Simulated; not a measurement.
# GaNi, first-principles data

GaNi:
```xyz
2
Lattice="2.8734 0.0000 0.0000 0.0000 2.8734 0.0000 0.0000 0.0000 2.8723" Properties=species:S:1:pos:R:3 pbc="T T T"
Ga     1.4367     1.4367     1.4362
Ni     0.0000     0.0000     0.0000
```

Space group Pm-3m (No. 221), CsCl type; conventional cell a = 2.8730 Å, b = 2.8730 Å, c = 2.8730 Å, α = 90.00°, β = 90.00°, γ = 90.00°.

Method: plane-wave PAW PBEsol. The cell and atoms are relaxed at this level. Other levels are named where they apply.

Cell and energy:

| Item | Value |
|---|---|
| Volume per atom | 11.86 Å³ |
| Density | 8.99 g/cm³ |
| Formation energy from the elements (no fitted shifts) | -0.41 eV/atom |

Electronic structure:

| Property | Value |
|---|---|
| Electronic character | metallic (no gap) |
| Density of states at the Fermi level | 0.43 states/eV per atom (mean over ±0.08 eV) |
| Gap with spin–orbit coupling | none (metallic) |

Magnetism:

| Property | Result |
|---|---|
| Magnetic order | non-magnetic (starting moments vanished) |

Mechanics:

| Quantity | Result |
|---|---|
| Bulk modulus (Birch–Murnaghan fit) | 176 GPa |
| Pressure derivative B′ | 4.8 |
| Mechanical stability | stable (all eigenvalues of C positive) |
| Hill bulk and shear moduli | 176 and 47.7 GPa |
| Young's modulus | 131 GPa |
| Poisson's ratio | 0.38 |
| Debye temperature from the elastic constants | 339 K |

Phonons:

| Property | Value |
|---|---|
| Highest zone-centre frequency | 213 cm⁻¹ |
| Zone-centre stability | no imaginary mode at Γ |

Measured values beside these (the calculation is for a static lattice, so differences also hold thermal and zero-point effects unless the basis says static lattice):

| quantity | measured | PBEsol | basis and source |
|---|---|---|---|
| ΔH_f (eV/atom) | -0.47 | -0.41 | room temperature; 298 K; as given in Amanda Wang, Ryan Kingsbury, Matthew McDermott et al., Scientific Reports (2021), doi:10.1038/s41598-021-94550-5 |

A made-up cell: these elements were put on the sites of a structure type; the Crystallography Open Database files this formula in space group No. 221, but the cells were not matched. Its standing as an ambient phase is unchecked. Symmetry was held in the PBEsol relaxation. The workflow began spin-polarised and lost its moments. As this level gives no gap, shear constants depend on the k-mesh and smearing (Fermi–Dirac, 0.1 eV here). As this level gives no gap, phonon frequencies hold no LO–TO term and depend on the k-mesh and smearing (Fermi–Dirac, 0.1 eV here). Point labels and valley counts follow the cell and symmetry of the run, lower than the named group. The references are the lowest solids computed at this level, not always the standard phases. Spin–orbit coupling is left out wherever it is not named.

Potentials: the earlier of the program's two PAW sets. The files were generated under PBE; for other functionals the program regenerates the frozen cores, and for LDA and PBEsol the local potential too.
